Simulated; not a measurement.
# B₂HF (triplet): correlated methods under varied settings at a displaced geometry (v2)

Aim: run B₂HF (triplet) at one geometry under a spread of methods and options, and see what each costs and gives.

The runs use an electronic-structure code, Gaussian basis; the settings change from run to run.

28 further runs of the same task are left out: 12 that didn't finish, 16 set aside as unsound or not needed.

### 1 The system

The geometry is a PBE0/def2-TZVP stationary point (not a proven minimum) with its atoms shifted at random (size 0.100 Å).

4 atoms, charge 0, spin multiplicity 3.

Atoms are counted from 1 here; the program's logs count them from 0.

Bond lengths: B1–B2 1.635 Å, B2–F3 1.353 Å, B2–H4 1.129 Å. Angles: B1–B2–F3 123.3°, B1–B2–H4 112.8°, F3–B2–H4 121.0°.

### 2 NEVPT2(4,6)/6-31G

in.yaml

```yaml
crystal:
  periodic: [false, false, false]
  atoms:
    - {symbol: B, position_ang: [0.083220, -0.275274, 1.610402]}
    - {symbol: B, position_ang: [-0.081654, 0.463634, 0.161285]}
    - {symbol: F, position_ang: [-0.005034, -0.191023, -1.019776]}
    - {symbol: H, position_ang: [0.078075, 1.580230, 0.218668]}
basis:
  gaussian: {orbitals: 6-31G}
magnetization: {spin_polarized: false, initial_magnetization: 2}
correlation: {method: sc_nevpt2, electrons: valence, active_space: {window: {electrons: 4, orbitals: 6}}}
output: {forces: true}
```

Started as:

```sh
dft run in.yaml --threads 1 --pin off --events-out ev --progress --plain --max-ram 2393MiB
```

Standard output (excerpt; [...] marks lines left out):

```text
Functional definition: HF
  name "HF"
  cite "Fock, Z. Phys. 61, 126 (1930) doi:10.1007/BF01340294"
  parent pbe
[...]
359 factors; integrals over basis functions are off by at most 2.2e-4 eV
[...]
mean field -4061.44845223 eV, -149.2554776709 hartree, gradient 4.0e-6 eV, S^2 2.000000; 4 other end points of the search recorded, 0 dependent functions left out
reference -4061.44845223 eV, -149.2554776709 hartree; 11, 9 occupied and 18, 20 virtual orbitals, 359 factors
state -4062.21020879 eV, -149.2834717080 hartree
state -4062.21020879 eV, -149.2834717080 hartree; corrected -4066.85307320 eV, -149.4540938280 hartree
state -4062.02263311 eV, -149.2765784290 hartree
state -4062.02263311 eV, -149.2765784290 hartree; corrected -4066.67472990 eV, -149.4475398328 hartree
state -4062.21020879 eV, -149.2834717080 hartree; corrected -4066.85307320 eV, -149.4540938280 hartree
the orbitals are reached from a further start. From the first start the search ends at -4062.02263021 eV, -149.2765783224 hartree
[...]
Total energy: -4066.85307320 eV, -149.4540938280 hartree
Atom 0 at     0.083220    -0.275274     1.610402 Å, force    -0.300347    -0.449826     0.675071 eV/Å
Atom 1 at    -0.081654     0.463634     0.161285 Å, force     0.876635    -0.867045     1.057915 eV/Å
Atom 2 at    -0.005034    -0.191023    -1.019776 Å, force    -0.351736    -0.785529    -1.597970 eV/Å
Atom 3 at     0.078075     1.580230     0.218668 Å, force    -0.224552     2.102400    -0.135015 eV/Å
Dipole moment:    -0.034928     0.055091     0.326599 e Å
```

It took 7 s on 1 thread of Intel Xeon at 2.50GHz, shared host.

From the report: 225 determinants; active occupations 1.96, 1.00, 0.99, 0.02, 0.02, 0.01.

### 3 CCSD(T)/cc-pVDZ

in.yaml

```yaml
crystal:
  periodic: [false, false, false]
  atoms:
    - {symbol: B, position_ang: [0.083220, -0.275274, 1.610402]}
    - {symbol: B, position_ang: [-0.081654, 0.463634, 0.161285]}
    - {symbol: F, position_ang: [-0.005034, -0.191023, -1.019776]}
    - {symbol: H, position_ang: [0.078075, 1.580230, 0.218668]}
basis:
  gaussian: {orbitals: cc-pVDZ}
magnetization: {spin_polarized: true, initial_magnetization: 2}
hamiltonian: {xc: {name: PBE0}}
correlation: {method: ccsd_t, electrons: valence}
```

The command is unchanged.

Standard output (excerpt; [...] marks lines left out):

```text
Functional definition: PBE0
  name "PBE0"
  cite "Adamo & Barone, J. Chem. Phys. 110, 6158 (1999) doi:10.1063/1.478522"
  cite "Perdew, Burke & Ernzerhof, Phys. Rev. Lett. 77, 3865 (1996) doi:10.1103/PhysRevLett.77.3865"
  parent pbe
[...]
435 factors; integrals over basis functions are off by at most 9.1e-4 eV
[...]
mean field -4077.59876346 eV, -149.8489906616 hartree, gradient 6.0e-6 eV, S^2 2.002400; 2 other end points of the search recorded, 0 dependent functions left out
3 core orbitals not correlated: weight in the atoms' cores, before any rotation towards them, 1.000 or more for the frozen orbitals, at most 0.000 for the correlated occupied ones
reference -4062.32435938 eV, -149.2876666650 hartree; 8, 6 occupied and 36, 38 virtual orbitals, 435 factors
second order -8.64284772 eV of doubles, -0.28083352 eV of singles
cycle   1  -8.87177833 eV  change    4.2e-2 eV  update   9.4e-2
[...]
cycle  13  -9.24002663 eV  change   -1.6e-5 eV  update   1.7e-5
perturbative correction -0.24804382 eV, -0.0091154423 hartree
Total energy: -4071.81242983 eV, -149.6363468227 hartree
```

Run time: 9.5 s. Hardware: 1 thread of Intel Xeon at 2.50GHz, shared host.

From the report: ⟨S²⟩ of the determinant 2.002 (pure triplet: 2.00); correlation -9.4881 eV; T1 0.014; largest double amplitude 0.05. The orbitals are Kohn-Sham ones, so correlation energy and T1 don't compare with those on Hartree-Fock orbitals.

### 4 CCSD(T) on UHF/6-31G

in.yaml, as its differences from that of step 3:

```diff
@@ -8,5 +8,7 @@
 basis:
-  gaussian: {orbitals: cc-pVDZ}
+  gaussian: {orbitals: 6-31G, point_charges: [{charge: -0.50, position_ang: [4.377, 0.840, 0.179]}]}
 magnetization: {spin_polarized: true, initial_magnetization: 2}
-hamiltonian: {xc: {name: PBE0}}
-correlation: {method: ccsd_t, electrons: valence}
+hamiltonian: {pseudopotentials: {relativity: scalar}}
+correlation: {method: ccsd_t, electrons: all}
+scf: {lower_state_search: light}
+output: {forces: true}
```

Launched as before.

Standard output (excerpt; [...] marks lines left out):

```text
Functional definition: HF
  name "HF"
  cite "Fock, Z. Phys. 61, 126 (1930) doi:10.1007/BF01340294"
  parent pbe
[...]
359 factors; integrals over basis functions are off by at most 2.2e-4 eV
[...]
mean field -4064.03409564 eV, -149.3504983136 hartree, gradient 2.5e-6 eV, S^2 2.001251; 6 other end points of the search recorded, 0 dependent functions left out
determinant -4064.03409564 eV, -149.3504983136 hartree, with singles and doubles -4069.81967282 eV, -149.5631143534 hartree
determinant -4063.19386634 eV, -149.3196204564 hartree, with singles and doubles -4068.83395696 eV, -149.5268899636 hartree
determinant -4061.34474513 eV, -149.2516665052 hartree, with singles and doubles -4067.16734869 eV, -149.4656432393 hartree
reference -4064.03409564 eV, -149.3504983136 hartree; 11, 9 occupied and 18, 20 virtual orbitals, 359 factors
second order -5.29521171 eV of doubles, -0.00000000 eV of singles
cycle   1  -5.78734205 eV  change   -1.8e-3 eV  update   2.0e-3
[...]
cycle  16  -5.78850589 eV  change   -2.4e-7 eV  update   3.4e-7
perturbative correction -0.12398825 eV, -0.0045564840 hartree
[...]
Total energy: -4069.94658978 eV, -149.5677784654 hartree
Relativity: scalar
Atom 0 at     0.083220    -0.275274     1.610402 Å, force    -0.317166    -0.334241     0.555615 eV/Å
Atom 1 at    -0.081654     0.463634     0.161285 Å, force     0.960288    -1.144870     1.246116 eV/Å
Atom 2 at    -0.005034    -0.191023    -1.019776 Å, force    -0.419144    -0.815165    -1.719338 eV/Å
Atom 3 at     0.078075     1.580230     0.218668 Å, force    -0.209015     2.289428    -0.100177 eV/Å
Dipole moment:     0.011210     0.079184     0.288751 e Å
```

Run time: 14 s. Hardware: 1 thread of Intel Xeon at 2.50GHz, shared host.

From the report: ⟨S²⟩ of the determinant 2.001 (pure triplet: 2.00); correlation -5.9125 eV; T1 0.020; largest double amplitude 0.06.

### 5 CCSD(T) on ROHF/cc-pVDZ

in.yaml

```yaml
crystal:
  periodic: [false, false, false]
  atoms:
    - {symbol: B, position_ang: [0.083220, -0.275274, 1.610402]}
    - {symbol: B, position_ang: [-0.081654, 0.463634, 0.161285]}
    - {symbol: F, position_ang: [-0.005034, -0.191023, -1.019776]}
    - {symbol: H, position_ang: [0.078075, 1.580230, 0.218668]}
basis:
  gaussian: {orbitals: cc-pVDZ, fitting: {mean_field: def2-universal-jkfit}}
magnetization: {spin_polarized: false, initial_magnetization: 2}
correlation: {method: ccsd_t, electrons: outside_noble_gas, diis_vectors: 1}
scf: {lower_state_search: full}
```

The command is unchanged.

Standard output (excerpt; [...] marks lines left out):

```text
Functional definition: HF
  name "HF"
  cite "Fock, Z. Phys. 61, 126 (1930) doi:10.1007/BF01340294"
  parent pbe
[...]
245 factors; integrals over basis functions are off by at most 2.3e-1 eV
[...]
mean field -4062.72296904 eV, -149.3023152998 hartree, gradient 8.3e-7 eV, S^2 2.000000; 11 other end points of the search recorded, 0 dependent functions left out
determinant -4062.72296904 eV, -149.3023152998 hartree, with singles and doubles -4071.62260045 eV, -149.6293707218 hartree
determinant -4061.84998988 eV, -149.2702339074 hartree, with singles and doubles -4070.62178743 eV, -149.5925915216 hartree
3 core orbitals not correlated: weight in the atoms' cores, before any rotation towards them, 1.000 or more for the frozen orbitals, at most 0.000 for the correlated occupied ones
reference -4062.72296904 eV, -149.3023152998 hartree; 8, 6 occupied and 36, 38 virtual orbitals, 245 factors
second order -8.14519926 eV of doubles, -0.03078157 eV of singles
cycle   1  -8.90200940 eV  change   -2.4e-3 eV  update   2.2e-3
[...]
cycle  27  -8.90310253 eV  change   -1.6e-6 eV  update   1.7e-5
perturbative correction -0.20984290 eV, -0.0077115843 hartree
Total energy: -4071.83591447 eV, -149.6372098672 hartree
```

Wall time 20 s (1 thread of Intel Xeon at 2.50GHz, shared host).

From the report: correlation -9.1129 eV; T1 0.028; largest double amplitude 0.05.

### 6 HF/cc-pVDZ

in.yaml

```yaml
crystal:
  periodic: [false, false, false]
  atoms:
    - {symbol: B, position_ang: [0.083220, -0.275274, 1.610402]}
    - {symbol: B, position_ang: [-0.081654, 0.463634, 0.161285]}
    - {symbol: F, position_ang: [-0.005034, -0.191023, -1.019776]}
    - {symbol: H, position_ang: [0.078075, 1.580230, 0.218668]}
basis:
  gaussian: {orbitals: cc-pVDZ}
magnetization: {spin_polarized: false, initial_magnetization: 2}
hamiltonian: {xc: hf}
scf: {lower_state_search: off}
output: {orbitals: {seedname: orbitals}}
```

Same command.

Standard output:

```text
Functional definition: HF
  name "HF"
  cite "Fock, Z. Phys. 61, 126 (1930) doi:10.1007/BF01340294"
  parent pbe
  exchange = exact_x
  correlation = 0
these checks for a lower state are left out or cut short: stability, starts, cluster_reference, orbital_swaps, neighbouring_geometries, increment
435 factors; integrals over basis functions are off by at most 9.1e-4 eV
mean field evaluation 1: about -4060.2350 eV, gradient 2.2e1 eV
mean field evaluation 2: about -4060.3685 eV, gradient 2.2e1 eV
mean field evaluation 4: about -4062.4273 eV, gradient 3.2e0 eV
mean field evaluation 8: about -4062.7094 eV, gradient 7.0e-1 eV
mean field evaluation 16: about -4062.7237 eV, gradient 1.5e-6 eV
mean field -4062.72366255 eV, -149.3023407856 hartree, gradient 2.0e-6 eV, S^2 2.000000; 0 other end points of the search recorded, 0 dependent functions left out
reference -4062.72366255 eV, -149.3023407856 hartree; 11, 9 occupied and 36, 38 virtual orbitals, 435 factors
Total energy: -4062.72366255 eV, -149.3023407856 hartree
Checks for a lower state left out: stability, starts, cluster_reference, orbital_swaps, neighbouring_geometries, increment
```

It took 1.1 s on 1 thread of Intel Xeon at 2.50GHz, shared host.

### 7 BCCD(T)/cc-pVDZ

in.yaml, as its differences from that of step 6:

```diff
@@ -10,4 +10,4 @@
 magnetization: {spin_polarized: false, initial_magnetization: 2}
-hamiltonian: {xc: hf}
-scf: {lower_state_search: off}
-output: {orbitals: {seedname: orbitals}}
+hamiltonian: {xc: {name: PBE0}}
+correlation: {method: bccd_t, electrons: outside_noble_gas}
+accuracy: high
```

Same command.

Standard output (excerpt; [...] marks lines left out):

```text
Functional definition: PBE0
  name "PBE0"
  cite "Adamo & Barone, J. Chem. Phys. 110, 6158 (1999) doi:10.1063/1.478522"
  cite "Perdew, Burke & Ernzerhof, Phys. Rev. Lett. 77, 3865 (1996) doi:10.1103/PhysRevLett.77.3865"
  parent pbe
[...]
997 factors; integrals over basis functions are off by at most 3.3e-9 eV
[...]
mean field -4077.57403384 eV, -149.8480818649 hartree, gradient 5.4e-8 eV, S^2 2.000000; 2 other end points of the search recorded, 0 dependent functions left out
[...]
3 core orbitals not correlated: weight in the atoms' cores, before any rotation towards them, 1.000 or more for the frozen orbitals, at most 0.000 for the correlated occupied ones
reference -4062.27603048 eV, -149.2858906105 hartree; 8, 6 occupied and 36, 38 virtual orbitals, 997 factors
second order -8.65473691 eV of doubles, -0.31820122 eV of singles
cycle   1  -8.92850469 eV  change    3.4e-2 eV  update   9.5e-2
[...]
cycle  32  -9.29477147 eV  change   1.8e-10 eV  update  9.6e-10
perturbative correction -0.23850970 eV, -0.0087650699 hartree
Total energy: -4071.80931165 eV, -149.6362322316 hartree
```

Run time: 36 s. Hardware: 1 thread of Intel Xeon at 2.50GHz, shared host; peak memory 0.28 GiB.

From the report: correlation -9.5333 eV; largest double amplitude 0.05.

### 8 BCCD on UHF/cc-pVDZ

in.yaml, as its differences from that of step 7:

```diff
@@ -9,5 +9,4 @@
   gaussian: {orbitals: cc-pVDZ}
-magnetization: {spin_polarized: false, initial_magnetization: 2}
-hamiltonian: {xc: {name: PBE0}}
-correlation: {method: bccd_t, electrons: outside_noble_gas}
-accuracy: high
+magnetization: {spin_polarized: true, initial_magnetization: 2}
+correlation: {method: bccd, electrons: outside_noble_gas}
+scf: {lower_state_search: off}
```

The command is unchanged.

Standard output (excerpt; [...] marks lines left out):

```text
Functional definition: HF
  name "HF"
  cite "Fock, Z. Phys. 61, 126 (1930) doi:10.1007/BF01340294"
  parent pbe
[...]
435 factors; integrals over basis functions are off by at most 9.1e-4 eV
[...]
mean field -4062.76898530 eV, -149.3040063661 hartree, gradient 3.7e-6 eV, S^2 2.003824; 0 other end points of the search recorded, 0 dependent functions left out
3 core orbitals not correlated: weight in the atoms' cores, before any rotation towards them, 1.000 or more for the frozen orbitals, at most 0.000 for the correlated occupied ones
reference -4062.76898530 eV, -149.3040063661 hartree; 8, 6 occupied and 36, 38 virtual orbitals, 435 factors
second order -8.14195980 eV of doubles, -0.00000000 eV of singles
cycle   1  -8.47179952 eV  change   -3.3e-1 eV  update   8.5e-2
[...]
cycle  17  -8.83542483 eV  change   -3.3e-6 eV  update   1.1e-5
Total energy: -4071.60441013 eV, -149.6287022398 hartree
Checks for a lower state left out: stability, starts, cluster_reference, orbital_swaps, neighbouring_geometries, increment
```

Run time: 8 s. Hardware: 1 thread of Intel Xeon at 2.50GHz, shared host.

From the report: ⟨S²⟩ of the determinant 2.004 (pure triplet: 2.00); correlation -8.8354 eV; largest double amplitude 0.05.

### 9 BCCD/6-31G*

in.yaml, as its differences from that of step 8:

```diff
@@ -8,5 +8,6 @@
 basis:
-  gaussian: {orbitals: cc-pVDZ}
+  gaussian: {orbitals: "6-31G*"}
 magnetization: {spin_polarized: true, initial_magnetization: 2}
+hamiltonian: {xc: {name: r2SCAN}}
 correlation: {method: bccd, electrons: outside_noble_gas}
-scf: {lower_state_search: off}
+accuracy: high
```

Launched as before.

Standard output (excerpt; [...] marks lines left out):

```text
Functional definition: r2SCAN
  name "r2SCAN"
  cite "Furness, Kaplan, Ning, Perdew & Sun, J. Phys. Chem. Lett. 11, 8208 (2020) doi:10.1021/acs.jpclett.0c02405"
  cite "Furness, Kaplan, Ning, Perdew & Sun, J. Phys. Chem. Lett. 11, 9248 (2020) doi:10.1021/acs.jpclett.0c03077"
  parent r2scan
[...]
954 factors; integrals over basis functions are off by at most 2.9e-9 eV
[...]
mean field -4079.89740754 eV, -149.9334642735 hartree, gradient 6.3e-8 eV, S^2 2.003009; 1 other end points of the search recorded, 0 dependent functions left out
3 core orbitals not correlated: weight in the atoms' cores, before any rotation towards them, 1.000 or more for the frozen orbitals, at most 0.000 for the correlated occupied ones
reference -4061.99263816 eV, -149.2754761347 hartree; 8, 6 occupied and 36, 38 virtual orbitals, 954 factors
second order -8.11167256 eV of doubles, -0.34991271 eV of singles
cycle   1  -8.29461916 eV  change    1.6e-1 eV  update   9.9e-2
[...]
cycle  33  -8.67272685 eV  change  -7.7e-11 eV  update   1.5e-9
Total energy: -4070.66536501 eV, -149.5941929679 hartree
```

It took 31 s on 1 thread of Intel Xeon at 2.50GHz, shared host; peak memory 0.3 GiB.

From the report: ⟨S²⟩ of the determinant 2.003 (pure triplet: 2.00); correlation -8.6727 eV; largest double amplitude 0.05.

### 10 MP2 on ROHF/cc-pVDZ

in.yaml

```yaml
crystal:
  periodic: [false, false, false]
  atoms:
    - {symbol: B, position_ang: [0.083220, -0.275274, 1.610402]}
    - {symbol: B, position_ang: [-0.081654, 0.463634, 0.161285]}
    - {symbol: F, position_ang: [-0.005034, -0.191023, -1.019776]}
    - {symbol: H, position_ang: [0.078075, 1.580230, 0.218668]}
basis:
  gaussian: {orbitals: cc-pVDZ}
magnetization: {spin_polarized: false, initial_magnetization: 2}
correlation: {method: mp2, electrons: outside_noble_gas}
accuracy: high
scf: {lower_state_search: light}
output: {forces: true}
```

Launched as before.

Standard output (excerpt; [...] marks lines left out):

```text
Functional definition: HF
  name "HF"
  cite "Fock, Z. Phys. 61, 126 (1930) doi:10.1007/BF01340294"
  parent pbe
[...]
997 factors; integrals over basis functions are off by at most 3.3e-9 eV
[...]
mean field -4062.72370606 eV, -149.3023423847 hartree, gradient 3.1e-8 eV, S^2 2.000000; 4 other end points of the search recorded, 0 dependent functions left out
[...]
3 core orbitals not correlated: weight in the atoms' cores, before any rotation towards them, 1.000 or more for the frozen orbitals, at most 0.000 for the correlated occupied ones
reference -4062.72370606 eV, -149.3023423847 hartree; 8, 6 occupied and 36, 38 virtual orbitals, 997 factors
second order -8.14705745 eV of doubles, -0.03079027 eV of singles
[...]
Total energy: -4070.90155379 eV, -149.6028727457 hartree
Atom 0 at     0.083220    -0.275274     1.610402 Å, force    -0.337132    -0.332069     0.540818 eV/Å
Atom 1 at    -0.081654     0.463634     0.161285 Å, force     1.017269    -2.212853    -0.382373 eV/Å
Atom 2 at    -0.005034    -0.191023    -1.019776 Å, force    -0.482950     0.080014    -0.080321 eV/Å
Atom 3 at     0.078075     1.580230     0.218668 Å, force    -0.197187     2.464908    -0.078124 eV/Å
Dipole moment:    -0.032825     0.042914     0.204131 e Å
```

Wall time 11 s (1 thread of Intel Xeon at 2.50GHz, shared host).

### 11 All runs side by side

Where basis and cores are those of an earlier UCCSDT(Q)/cc-pVDZ run (-4071.8877 eV), and the state is the same kind, the miss against it is given.

| level | correlated | functions | energy (eV) | from UCCSDT(Q) (meV) | time |
| --- | --- | --- | --- | --- | --- |
| NEVPT2(4,6)/6-31G | valence | 29 | -4066.8531 |  | 7 s |
| CCSD(T)/cc-pVDZ (on PBE0 orbitals) | valence | 47 | -4071.8124 | 75.2 | 9.5 s |
| CCSD(T) on UHF/6-31G (beside a point charge, relativity set) | all | 29 | -4069.9466 |  | 14 s |
| CCSD(T) on ROHF/cc-pVDZ | outside noble gas | 47 | -4071.8359 | 51.8 | 20 s |
| HF/cc-pVDZ |  | 47 | -4062.7237 | 9164.0 | 1.1 s |
| BCCD(T)/cc-pVDZ (on PBE0 orbitals) | outside noble gas | 47 | -4071.8093 | 78.4 | 36 s |
| BCCD on UHF/cc-pVDZ | outside noble gas | 47 | -4071.6044 | 283.3 | 8 s |
| BCCD/6-31G* (on r2SCAN orbitals) | outside noble gas | 47 | -4070.6654 |  | 31 s |
| MP2 on ROHF/cc-pVDZ | outside noble gas | 47 | -4070.9016 | 986.1 | 11 s |

### 12 What came out

| quantity | value |
| --- | --- |
| runs | 9 |
| quickest | HF/cc-pVDZ, 1.1 s |
| slowest | BCCD(T)/cc-pVDZ (on PBE0 orbitals), 36 s |

**Reading.** Total energies in different bases, with other cores or another treatment of relativity can't be set against each other. BCCD(T)/cc-pVDZ (on PBE0 orbitals) took 32 times as long as HF/cc-pVDZ; the jobs differ in more than the method. Among the correlated runs with a miss given, it spans +52 to +986 meV. Hartree-Fock, CASSCF and CASCI lack dynamic correlation by design. Cores frozen from Kohn-Sham orbitals shift the total energy.
